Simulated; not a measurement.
# Si₂N+ (quintet): one geometry, many settings

What do other methods and options give for Si₂N+ (quintet) at this geometry, and how long do they take?

Computed with an electronic-structure code, Gaussian basis. Level: the settings change from run to run.

22 further runs of the same task are left out: 1 for a known fault of the program, 10 that didn't finish, 11 set aside as unsound or not needed. Runs told in other sessions of the task aren't counted.

## 1. The system

The geometry is a PBE0/def2-TZVP stationary point (not a proven minimum) of the parent state, kept for this charge and spin.

3 atoms, charge 1, spin multiplicity 5.

Atoms are counted from 1 here; the program's logs count them from 0.

Bond lengths: N1–Si2 1.661 Å, Si2–Si3 2.244 Å. Angles: N1–Si2–Si3 180.0°.

## 2. CCSD(T) on UHF/cc-pVDZ

The input, in.yaml:

```yaml
crystal:
  periodic: [false, false, false]
  atoms:
    - {symbol: N, position_ang: [0.000000, 0.000000, -1.854900]}
    - {symbol: Si, position_ang: [0.000000, 0.000000, -0.194400]}
    - {symbol: Si, position_ang: [0.000000, 0.000000, 2.049300]}
basis:
  gaussian: {orbitals: cc-pVDZ, fitting: {mean_field: def2-universal-jkfit}}
total_charge: 1
magnetization: {spin_polarized: true, initial_magnetization: 4}
correlation: {method: ccsd_t, electrons: outside_noble_gas}
```

Run with:

```
$ dft run in.yaml --threads 1 --pin off --events-out ev --progress --plain --max-ram 2393MiB
```

What it wrote, shortened:

```text
Functional definition: HF
  name "HF"
  cite "Fock, Z. Phys. 61, 126 (1930) doi:10.1007/BF01340294"
  parent pbe
[...]
333 factors; integrals over basis functions are off by at most 1.8e-2 eV
[...]
mean field -17193.93744540 eV, -631.8655466491 hartree, gradient 1.9e-6 eV, S^2 6.093804; 15 other end points of the search recorded, 0 dependent functions left out
determinant -17193.93744540 eV, -631.8655466491 hartree, with singles and doubles -17200.78684877 eV, -632.1172575803 hartree
determinant -17192.96770669 eV, -631.8299094089 hartree, with singles and doubles -17200.38900151 eV, -632.1026369632 hartree
determinant -17192.84883917 eV, -631.8255411082 hartree, with singles and doubles -17200.40214945 eV, -632.1031201409 hartree
determinant -17192.81062337 eV, -631.8241367034 hartree, with singles and doubles -17200.49389360 eV, -632.1064916762 hartree
determinant -17191.48029149 eV, -631.7752479085 hartree, with singles and doubles -17198.62693208 eV, -632.0378821059 hartree
determinant -17191.37260134 eV, -631.7712903685 hartree, with singles and doubles -17197.94278712 eV, -632.0127402424 hartree
determinant -17190.98006670 eV, -631.7568649865 hartree, with singles and doubles -17197.99945408 eV, -632.0148227148 hartree
determinant -17193.93744540 eV, -631.8655466491 hartree, with singles and doubles -17200.78929305 eV, -632.1173474058 hartree
determinant -17192.96770669 eV, -631.8299094089 hartree, with singles and doubles -17200.43456526 eV, -632.1043114002 hartree
determinant -17192.84883917 eV, -631.8255411082 hartree, with singles and doubles -17200.45688914 eV, -632.1051317875 hartree
determinant -17192.81062337 eV, -631.8241367034 hartree, with singles and doubles -17200.51483418 eV, -632.1072612285 hartree
11 core orbitals not correlated: weight in the atoms' cores, before any rotation towards them, 1.000 or more for the frozen orbitals, at most 0.000 for the correlated occupied ones
reference -17193.93744540 eV, -631.8655466491 hartree; 8, 4 occupied and 31, 35 virtual orbitals, 333 factors
second order -5.63338382 eV of doubles, -0.00000000 eV of singles
cycle   1  -6.85185025 eV  change   -2.6e-6 eV  update   2.5e-6
perturbative correction -0.27711934 eV, -0.0101839478 hartree
Total energy: -17201.06641499 eV, -632.1275314491 hartree
```

It took 14 s on 1 thread of Arm Neoverse V1, shared host.

From the report: ⟨S²⟩ of the determinant 6.094 (pure quintet: 6.00); correlation -7.1290 eV; T1 0.027; largest double amplitude 0.09.

## 3. CASSCF(4,5)/6-31G

The input, in.yaml:

```yaml
crystal:
  periodic: [false, false, false]
  atoms:
    - {symbol: N, position_ang: [0.000000, 0.000000, -1.854900]}
    - {symbol: Si, position_ang: [0.000000, 0.000000, -0.194400]}
    - {symbol: Si, position_ang: [0.000000, 0.000000, 2.049300]}
basis:
  gaussian: {orbitals: 6-31G}
total_charge: 1
magnetization: {spin_polarized: false, initial_magnetization: 4}
correlation: {active_space: {window: {electrons: 4, orbitals: 5}}}
output: {forces: true}
```

Launched as before.

What it wrote, shortened:

```text
Functional definition: HF
  name "HF"
  cite "Fock, Z. Phys. 61, 126 (1930) doi:10.1007/BF01340294"
  parent pbe
[...]
412 factors; integrals over basis functions are off by at most 8.6e-5 eV
[...]
mean field -17190.25462555 eV, -631.7302055161 hartree, gradient 1.7e-6 eV, S^2 6.000000; 19 other end points of the search recorded, 0 dependent functions left out
reference -17190.25462555 eV, -631.7302055161 hartree; 19, 15 occupied and 16, 20 virtual orbitals, 412 factors
state -17190.25462555 eV, -631.7302055161 hartree
[...]
Total energy: -17190.25462555 eV, -631.7302055161 hartree
Atom 0 at     0.000000     0.000000    -1.854900 Å, force     0.000000     0.000000    -7.896845 eV/Å
Atom 1 at     0.000000     0.000000    -0.194400 Å, force    -0.000000     0.000000     6.702223 eV/Å
Atom 2 at     0.000000     0.000000     2.049300 Å, force     0.000000     0.000000     1.194623 eV/Å
Dipole moment:     0.000000    -0.000000     0.456717 e Å
```

It took 4.8 s on 1 thread of Arm Neoverse V1, shared host.

From the report: 5 determinants; active occupations 1.00, 1.00, 1.00, 1.00, 0.00. With so small a space the active step adds no correlation: the energy is the mean field's.

## 4. HF (UHF)/def2-mTZVP

The input, in.yaml:

```yaml
crystal:
  periodic: [false, false, false]
  atoms:
    - {symbol: N, position_ang: [0.000000, 0.000000, -1.854900]}
    - {symbol: Si, position_ang: [0.000000, 0.000000, -0.194400]}
    - {symbol: Si, position_ang: [0.000000, 0.000000, 2.049300]}
basis:
  gaussian: {orbitals: def2-mTZVP}
total_charge: 1
magnetization: {spin_polarized: true, initial_magnetization: 4}
hamiltonian: {xc: hf}
output: {orbitals: {seedname: orbitals}}
```

The command is unchanged.

What it wrote, shortened:

```text
Functional definition: HF
  name "HF"
  cite "Fock, Z. Phys. 61, 126 (1930) doi:10.1007/BF01340294"
  parent pbe
[...]
517 factors; integrals over basis functions are off by at most 1.3e-3 eV
[...]
mean field -17194.11246870 eV, -631.8719786366 hartree, gradient 1.5e-6 eV, S^2 6.101627; 5 other end points of the search recorded, 0 dependent functions left out
reference -17194.11246870 eV, -631.8719786366 hartree; 19, 15 occupied and 44, 48 virtual orbitals, 517 factors
Total energy: -17194.11246870 eV, -631.8719786366 hartree
```

It took 6 s on 1 thread of Arm Neoverse V1, shared host.

From the report: ⟨S²⟩ of the determinant 6.102 (pure quintet: 6.00).

## 5. CCSD(T) on ROHF/cc-pVDZ

The input, in.yaml:

```yaml
crystal:
  periodic: [false, false, false]
  atoms:
    - {symbol: N, position_ang: [0.000000, 0.000000, -1.854900]}
    - {symbol: Si, position_ang: [0.000000, 0.000000, -0.194400]}
    - {symbol: Si, position_ang: [0.000000, 0.000000, 2.049300]}
basis:
  gaussian: {orbitals: cc-pVDZ}
total_charge: 1
magnetization: {spin_polarized: false, initial_magnetization: 4}
correlation: {method: ccsd_t, electrons: outside_noble_gas}
scf: {omitted_lower_state_checks: [cluster_reference]}
```

Launched as before.

What it wrote, shortened:

```text
Functional definition: HF
  name "HF"
  cite "Fock, Z. Phys. 61, 126 (1930) doi:10.1007/BF01340294"
  parent pbe
[...]
506 factors; integrals over basis functions are off by at most 6.8e-4 eV
[...]
mean field -17193.63599143 eV, -631.8544684202 hartree, gradient 1.6e-6 eV, S^2 6.000000; 13 other end points of the search recorded, 0 dependent functions left out
11 core orbitals not correlated: weight in the atoms' cores, before any rotation towards them, 1.000 or more for the frozen orbitals, at most 0.000 for the correlated occupied ones
reference -17193.63599143 eV, -631.8544684202 hartree; 8, 4 occupied and 31, 35 virtual orbitals, 506 factors
second order -5.83707454 eV of doubles, -0.13648101 eV of singles
cycle   1  -6.78968935 eV  change   -8.1e-1 eV  update   8.8e-2
[...]
cycle  13  -7.14725391 eV  change   -7.9e-6 eV  update   7.8e-6
perturbative correction -0.28498852 eV, -0.0104731349 hartree
Total energy: -17201.06823386 eV, -632.1275982917 hartree
Checks for a lower state left out: cluster_reference
```

Run time: 4 s. Hardware: 1 thread of Arm Neoverse V1, shared host.

From the report: correlation -7.4322 eV; T1 0.028; largest double amplitude 0.09.

## 6. CCSD on ROHF/STO-3G

The input, in.yaml:

```yaml
crystal:
  periodic: [false, false, false]
  atoms:
    - {symbol: N, position_ang: [0.000000, 0.000000, -1.854900]}
    - {symbol: Si, position_ang: [0.000000, 0.000000, -0.194400]}
    - {symbol: Si, position_ang: [0.000000, 0.000000, 2.049300]}
basis:
  gaussian: {orbitals: STO-3G}
total_charge: 1
magnetization: {spin_polarized: false, initial_magnetization: 4}
correlation: {method: ccsd, electrons: all}
output: {forces: true}
```

Launched as before.

What it wrote, shortened:

```text
Functional definition: HF
  name "HF"
  cite "Fock, Z. Phys. 61, 126 (1930) doi:10.1007/BF01340294"
  parent pbe
[...]
254 factors; integrals over basis functions are off by at most 3.4e-5 eV
[...]
mean field -16995.42494932 eV, -624.5703469747 hartree, gradient 1.7e-6 eV, S^2 6.000000; 21 other end points of the search recorded, 0 dependent functions left out
[...]
determinant -16995.42494932 eV, -624.5703469747 hartree, with singles and doubles -16998.37313180 eV, -624.6786906825 hartree
determinant -16995.24310569 eV, -624.5636643446 hartree, with singles and doubles -16998.37885801 eV, -624.6789011170 hartree
determinant -16994.19010262 eV, -624.5249671953 hartree, with singles and doubles -16998.00227259 eV, -624.6650618579 hartree
determinant -16994.05087214 eV, -624.5198505696 hartree, with singles and doubles -16996.28430895 eV, -624.6019278586 hartree
[...]
determinant -16993.92640431 eV, -624.5152764615 hartree, with singles and doubles -16998.09166655 eV, -624.6683470252 hartree
determinant -16993.81107086 eV, -624.5110380352 hartree, with singles and doubles -16998.22868464 eV, -624.6733823474 hartree
[...]
reference -16995.24310569 eV, -624.5636643446 hartree; 19, 15 occupied and 4, 8 virtual orbitals, 254 factors
second order -2.32433998 eV of doubles, -0.05087161 eV of singles
cycle   1  -2.75552064 eV  change   -5.3e-1 eV  update   9.0e-2
[...]
cycle  15  -3.13914257 eV  change   -3.2e-6 eV  update   3.8e-6
WARN: these amplitudes may be one of several solutions (largest doubles amplitude 0.20, level shift 1.11 eV)
[...]
Total energy: -16998.38224826 eV, -624.6790257063 hartree
Atom 0 at     0.000000     0.000000    -1.854900 Å, force     0.000000     0.000000    -9.634676 eV/Å
Atom 1 at     0.000000     0.000000    -0.194400 Å, force    -0.000000    -0.000000    10.222105 eV/Å
Atom 2 at     0.000000     0.000000     2.049300 Å, force    -0.000000     0.000000    -0.587428 eV/Å
Dipole moment:    -0.000000    -0.000000     0.483579 e Å
```

It took 7 s on 1 thread of Arm Neoverse V1, shared host.

From the report: correlation -3.1391 eV; T1 0.014; largest double amplitude 0.20. The report flags that the cluster equations may have other roots.

## 7. CCSDT on ROHF/STO-3G

in.yaml, as its differences from that of step 6:

```diff
@@ -7,6 +7,5 @@
 basis:
-  gaussian: {orbitals: STO-3G}
+  gaussian: {orbitals: STO-3G, fitting: {mean_field: def2-universal-jkfit}}
 total_charge: 1
 magnetization: {spin_polarized: false, initial_magnetization: 4}
-correlation: {method: ccsd, electrons: all}
-output: {forces: true}
+correlation: {method: ccsdt, electrons: valence}
```

Launched as before.

What it wrote, shortened:

```text
Functional definition: HF
  name "HF"
  cite "Fock, Z. Phys. 61, 126 (1930) doi:10.1007/BF01340294"
  parent pbe
[...]
333 factors; integrals over basis functions are off by at most 7.5e-3 eV
[...]
mean field -16995.44162985 eV, -624.5709599729 hartree, gradient 2.3e-6 eV, S^2 6.000000; 23 other end points of the search recorded, 0 dependent functions left out
[...]
determinant -16995.44162985 eV, -624.5709599729 hartree, with singles and doubles -16998.25726246 eV, -624.6744325629 hartree
determinant -16995.25971716 eV, -624.5642748050 hartree, with singles and doubles -16998.26160276 eV, -624.6745920660 hartree
determinant -16994.20677282 eV, -624.5255798140 hartree, with singles and doubles -16997.88783940 eV, -624.6608565159 hartree
determinant -16994.06761058 eV, -624.5204656960 hartree, with singles and doubles -16996.17054965 eV, -624.5977472814 hartree
[...]
determinant -16993.94301117 eV, -624.5158867521 hartree, with singles and doubles -16997.97697252 eV, -624.6641320974 hartree
determinant -16993.82804415 eV, -624.5116617923 hartree, with singles and doubles -16998.11790206 eV, -624.6693111627 hartree
determinant -16993.52427542 eV, -624.5004984972 hartree, with singles and doubles -16998.09921146 eV, -624.6686242956 hartree
11 core orbitals not correlated: weight in the atoms' cores, before any rotation towards them, 0.999 or more for the frozen orbitals, at most 0.000 for the correlated occupied ones
reference -16993.52427542 eV, -624.5004984972 hartree; 8, 4 occupied and 4, 8 virtual orbitals, 333 factors
second order -3.71698774 eV of doubles, -0.21838203 eV of singles
cycle   1  -3.77095172 eV  change   -3.8e-1 eV  update   1.6e-1
[...]
cycle  28  -5.01069099 eV  change    2.0e-7 eV  update   3.4e-7
WARN: these amplitudes may be one of several solutions (largest doubles amplitude 0.19, level shift 2.46 eV)
Total energy: -16998.53496641 eV, -624.6846379948 hartree
```

Wall time 7 s (1 thread of Arm Neoverse V1, shared host).

From the report: correlation -5.0107 eV; T1 0.063; largest double amplitude 0.19. The report flags that the cluster equations may have other roots.

## 8. HF (UHF)/cc-pVDZ

The input, in.yaml:

```yaml
crystal:
  periodic: [false, false, false]
  atoms:
    - {symbol: N, position_ang: [0.000000, 0.000000, -1.854900]}
    - {symbol: Si, position_ang: [0.000000, 0.000000, -0.194400]}
    - {symbol: Si, position_ang: [0.000000, 0.000000, 2.049300]}
basis:
  gaussian: {orbitals: cc-pVDZ}
total_charge: 1
magnetization: {spin_polarized: true, initial_magnetization: 4}
hamiltonian: {xc: hf}
output: {forces: true, orbitals: {seedname: orbitals}}
```

Launched as before.

What it wrote, shortened:

```text
Functional definition: HF
  name "HF"
  cite "Fock, Z. Phys. 61, 126 (1930) doi:10.1007/BF01340294"
  parent pbe
[...]
506 factors; integrals over basis functions are off by at most 6.8e-4 eV
[...]
mean field -17193.93929567 eV, -631.8656146453 hartree, gradient 2.2e-5 eV, S^2 6.093791; 6 other end points of the search recorded, 0 dependent functions left out
[...]
reference -17193.93929567 eV, -631.8656146453 hartree; 19, 15 occupied and 31, 35 virtual orbitals, 506 factors
Total energy: -17193.93929567 eV, -631.8656146453 hartree
Atom 0 at     0.000000     0.000000    -1.854900 Å, force     0.000000    -0.000000    -5.076020 eV/Å
Atom 1 at     0.000000     0.000000    -0.194400 Å, force    -0.000000     0.000000     5.224207 eV/Å
Atom 2 at     0.000000     0.000000     2.049300 Å, force     0.000000    -0.000000    -0.148187 eV/Å
Dipole moment:    -0.000000     0.000000     0.340544 e Å
```

Wall time 3.3 s (1 thread of Arm Neoverse V1, shared host).

From the report: ⟨S²⟩ of the determinant 6.094 (pure quintet: 6.00).

## 9. CCSD on ROHF/cc-pVDZ

in.yaml, as its differences from that of step 8:

```diff
@@ -9,4 +9,4 @@
 total_charge: 1
-magnetization: {spin_polarized: true, initial_magnetization: 4}
-hamiltonian: {xc: hf}
-output: {forces: true, orbitals: {seedname: orbitals}}
+magnetization: {spin_polarized: false, initial_magnetization: 4}
+correlation: {method: ccsd, electrons: all}
+output: {forces: true}
```

Launched as before.

What it wrote, shortened:

```text
Functional definition: HF
  name "HF"
  cite "Fock, Z. Phys. 61, 126 (1930) doi:10.1007/BF01340294"
  parent pbe
[...]
506 factors; integrals over basis functions are off by at most 6.8e-4 eV
[...]
mean field -17193.63599143 eV, -631.8544684202 hartree, gradient 1.6e-6 eV, S^2 6.000000; 15 other end points of the search recorded, 0 dependent functions left out
[...]
determinant -17193.63599143 eV, -631.8544684202 hartree, with singles and doubles -17201.15120950 eV, -632.1306475903 hartree
determinant -17192.55417278 eV, -631.8147123180 hartree, with singles and doubles -17200.71831450 eV, -632.1147389922 hartree
determinant -17192.30987743 eV, -631.8057346294 hartree, with singles and doubles -17200.69690200 eV, -632.1139520974 hartree
determinant -17190.91679531 eV, -631.7545398057 hartree, with singles and doubles -17198.30355021 eV, -632.0259980412 hartree
[...]
determinant -17192.55417278 eV, -631.8147123180 hartree, with singles and doubles -17200.77706183 eV, -632.1168979169 hartree
determinant -17192.30987743 eV, -631.8057346294 hartree, with singles and doubles -17200.75804009 eV, -632.1161988808 hartree
reference -17193.63599143 eV, -631.8544684202 hartree; 19, 15 occupied and 31, 35 virtual orbitals, 506 factors
second order -6.23510452 eV of doubles, -0.13785615 eV of singles
cycle   1  -7.51638108 eV  change   -4.6e-6 eV  update   3.9e-6
[...]
cycle   5  -7.51638344 eV  change   -2.3e-9 eV  update   2.3e-7
[...]
Total energy: -17201.15237488 eV, -632.1306904169 hartree
Atom 0 at     0.000000     0.000000    -1.854900 Å, force    -0.000000     0.000000    -5.840456 eV/Å
Atom 1 at     0.000000     0.000000    -0.194400 Å, force     0.000000    -0.000000     5.387905 eV/Å
Atom 2 at     0.000000     0.000000     2.049300 Å, force    -0.000000    -0.000000     0.452551 eV/Å
Dipole moment:    -0.000000    -0.000000     0.279819 e Å
```

Run time: 56 s. Hardware: 1 thread of Arm Neoverse V1, shared host; peak memory 0.28 GiB.

From the report: correlation -7.5164 eV; T1 0.016; largest double amplitude 0.09.

## 10. CISD/def2-mTZVP

in.yaml, as its differences from that of step 9:

```diff
@@ -7,6 +7,6 @@
 basis:
-  gaussian: {orbitals: cc-pVDZ}
+  gaussian: {orbitals: def2-mTZVP}
 total_charge: 1
 magnetization: {spin_polarized: false, initial_magnetization: 4}
-correlation: {method: ccsd, electrons: all}
-output: {forces: true}
+correlation: {active_space: {ras: {orbitals: [4, 4, 44], electrons: 12, max_holes: 2, max_particles: 2}, fixed_orbitals: true}}
+scf: {lower_state_search: light}
```

Same command.

What it wrote, shortened:

```text
Functional definition: HF
  name "HF"
  cite "Fock, Z. Phys. 61, 126 (1930) doi:10.1007/BF01340294"
  parent pbe
[...]
517 factors; integrals over basis functions are off by at most 1.3e-3 eV
[...]
mean field -17193.79073891 eV, -631.8601552850 hartree, gradient 1.5e-6 eV, S^2 6.000000; 14 other end points of the search recorded, 0 dependent functions left out
reference -17193.79073891 eV, -631.8601552850 hartree; 19, 15 occupied and 44, 48 virtual orbitals, 517 factors
state -17200.36923571 eV, -632.1019105833 hartree
Total energy: -17200.36923571 eV, -632.1019105833 hartree
```

Run time: 21 s. Hardware: 1 thread of Arm Neoverse V1, shared host.

From the report: 211,667 determinants.

## 11. All runs side by side

 † marks a result that the program doubts.

| level | correlated | functions | energy (eV) | time |
| --- | --- | --- | --- | --- |
| CCSD(T) on UHF/cc-pVDZ | outside noble gas | 50 | -17201.0664 | 14 s |
| CASSCF(4,5)/6-31G |  | 35 | -17190.2546 | 4.8 s |
| HF (UHF)/def2-mTZVP |  | 63 | -17194.1125 | 6 s |
| CCSD(T) on ROHF/cc-pVDZ | outside noble gas | 50 | -17201.0682 | 4 s |
| CCSD on ROHF/STO-3G † | all | 23 | -16998.3822 | 7 s |
| CCSDT on ROHF/STO-3G † | valence | 23 | -16998.5350 | 7 s |
| HF (UHF)/cc-pVDZ |  | 50 | -17193.9393 | 3.3 s |
| CCSD on ROHF/cc-pVDZ | all | 50 | -17201.1524 | 56 s |
| CISD/def2-mTZVP | outside noble gas | 63 | -17200.3692 | 21 s |

## 12. Summary of results

| quantity | value |
| --- | --- |
| runs | 9 |
| quickest | HF (UHF)/cc-pVDZ, 3.3 s |
| slowest | CCSD on ROHF/cc-pVDZ, 56 s |

**Reading.** Total energies in different bases, with other cores or another treatment of relativity can't be set against each other. CCSD on ROHF/cc-pVDZ took 17 times as long as HF (UHF)/cc-pVDZ; the jobs differ in more than the method.
